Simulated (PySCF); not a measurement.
# C2H2F2 (vinylidene fluoride): B3LYP/cc-pVDZ

Aim: the charge distribution of C2H2F2 (vinylidene fluoride). Input form: a Python script.

Program for the calculation: PySCF 2.14.0.

4 further runs of the same task are left out: 4 set aside as unsound or not needed.

### Step 1. The system as given

The species is C2H2F2 (6 atoms), meant as a singlet with charge 0. As SMILES, `C=C(F)F`. The shape is that of a PBE0-D4/def2-TZVP optimisation.

Bond lengths: C1–C2 1.315 Å, C2–F3 1.313 Å, C2–F4 1.313 Å, C1–H5 1.079 Å, C1–H6 1.079 Å. Angles: C1–C2–F3 125.2°, C1–C2–F4 125.2°, F3–C2–F4 109.6°, C2–C1–H5 119.7°, C2–C1–H6 119.7°, H5–C1–H6 120.6°.

### Step 2. The charge distribution at B3LYP/cc-pVDZ

run.py reads:

```python
import numpy
from pyscf import gto, scf, dft, lo

mol = gto.M(
    atom='''
C   -0.115900   0.471000  -0.544400
C    0.105000  -0.394600   0.420100
F   -0.454900  -0.363600   1.607600
F    0.919200  -1.422100   0.343000
H    0.394200   0.360600  -1.488400
H   -0.805600   1.284800  -0.384200
''',
    verbose=3,
    spin=0,
    max_memory=1860,
    basis='cc-pvdz',
)

myscf = dft.RKS(mol)
myscf.xc = 'b3lyp'
myscf.conv_tol = 1e-06
myscf.grids.level = 4
myscf.kernel()

e_tot = myscf.e_tot
print('E = %.10f Eh' % e_tot)
myscf.analyze()
quad = myscf.quad_moment()
occ = myscf.mo_coeff[:, myscf.mo_occ > 0]
iaos = lo.vec_lowdin(lo.iao.iao(mol, occ), myscf.get_ovlp())
c = iaos.T @ myscf.get_ovlp() @ occ
pop_iao, q_iao = scf.hf.mulliken_pop(lo.iao.reference_mol(mol), (c * myscf.mo_occ[myscf.mo_occ > 0]) @ c.T, numpy.eye(c.shape[0]), verbose=0)
print('IAO charges', numpy.round(q_iao, 4))
```

Launch:

```
$ OMP_NUM_THREADS=1 python run.py
```

Q: Predict the results. Wanted: total energy; dipole moment; HOMO energy; LUMO energy; HOMO–LUMO gap.

Computed results:

At B3LYP/cc-pVDZ:

| quantity | value |
| --- | --- |
| total energy | -277.07822 Eh |
| dipole moment | 0.96 D |
| HOMO energy | -7.26 eV |
| LUMO energy | 0.65 eV |
| HOMO–LUMO gap | 7.91 eV |

The measured dipole moment is 1.38 D (NIST CCCBDB); the computed value is 0.42 D (31 %) too low.

**Sources of the measured values.**

From NIST CCCBDB, for the gas: dipole moment 1.38 D.

A run of the PySCF calculation behind this (6 atoms in its input) took 17 s on one thread of Intel Xeon at 2.5 GHz (Skylake/Cascade Lake). The host was shared, so the time is rough.
